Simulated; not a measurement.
# Property card for CaI2

CaI₂:
```
CELL_PARAMETERS angstrom
      4.43298     0.00000     0.00000
     -2.21649     3.83907     0.00000
      0.00000     0.00000     6.92264
ATOMIC_POSITIONS crystal
  Ca 0.00000 0.00000 0.00000
  I  0.33333 0.66667 0.25745
  I  0.66667 0.33333 0.74255
```

Space group P-3m1 (No. 164), CdI2 type; conventional cell a = 4.433 Å, b = 4.433 Å, c = 6.923 Å, α = 90.00°, β = 90.00°, γ = 120.00°.

Method: the unnamed program at the PBE+D3(BJ) level (PAW). Geometry: relaxed at this level of theory. Other levels are named where they apply.

### Cell and energy

```yaml
volume_per_atom: 39.27 Å³
density: 4.14 g/cm³
Formation energy from the elements (no fitted shifts): -1.65 eV/atom
```

### Electronic structure

```yaml
band_gap: 3.42 eV (indirect)
valence_band_maximum: at Γ
conduction_band_minimum: at M (3 equivalent valleys)
smallest_direct_gap_on_the_standard_path: 4.23 eV
electron_effective_mass: 0.33, 1.3, 3.1 mₑ (principal values)
Electron effective mass with spin–orbit coupling: 0.33, 1.2, 3.1 mₑ (principal values)
hole_effective_mass: 0.29, 1.7, 1.7 mₑ (principal values)
Hole effective mass with spin–orbit coupling: 0.34, 0.88, 0.88 mₑ (principal values)
HSE06 gap on the PBE+D3(BJ) cell: 4.49 eV
Gap with spin–orbit coupling: 3.12 eV
```

### Mechanics

```yaml
Bulk modulus (Birch–Murnaghan fit): 12.9 GPa
Pressure derivative B′: 8.8
Elastic constants (relaxed ions, GPa): C11 = 31.4, C12 = 8.4, C13 = 7.3, C14 = -2.7, C33 = 18.9, C44 = 5.9
mechanical_stability: stable (all eigenvalues of C positive)
hill_bulk_and_shear_moduli: 13.8 and 7.8 GPa
Young's modulus: 19.8 GPa
Poisson's ratio: 0.26
debye_temperature_from_the_elastic_constants: 134 K
```

### Dielectric response

```yaml
Electronic dielectric constant ε∞ (DFPT): 3.98 (xx = yy), 3.71 (zz)
Static dielectric constant ε0 (ions relaxed, cell fixed): 6.89 (xx = yy), 4.43 (zz)
Born charges (a third of the trace): Ca +2.16, I -1.08 e
```

### Phonons

```yaml
Highest zone-centre frequency (without LO–TO term): 6.23 THz
zone_centre_stability: no imaginary mode at Γ
dynamical_stability_on_the_path: stable (no imaginary branch)
zero_point_energy: 18.9 meV/atom
Vibrational entropy at 300 K: 47.8 J/(K·mol of atoms)
```

### Charges

```yaml
bader_charges: Ca +1.46, I -0.73 e
```

Measured values beside these (the calculation is for a static lattice, so differences also hold thermal and zero-point effects unless the basis says static lattice):

```tsv
quantity	measured	PBE+D3(BJ)	basis and source
ΔH_f (eV/atom)	-1.85	-1.65	room temperature; 298 K; as given in Amanda Wang, Ryan Kingsbury, Matthew McDermott et al., Scientific Reports (2021), doi:10.1038/s41598-021-94550-5
```

The workflow started from a Materials Project entry (that database holds measured and hypothetical structures alike); the Crystallography Open Database files this formula in space group No. 164, but the cells were not matched. Its standing as an ambient phase is unchecked. The cell was relaxed with PBE+D3(BJ) under the symmetry of its start. The references are the lowest solids computed at this level, not always the standard phases. Scalar-relativistic: spin–orbit coupling is off unless named, which matters more the heavier the elements.

Potentials: the later of the program's two PAW sets.
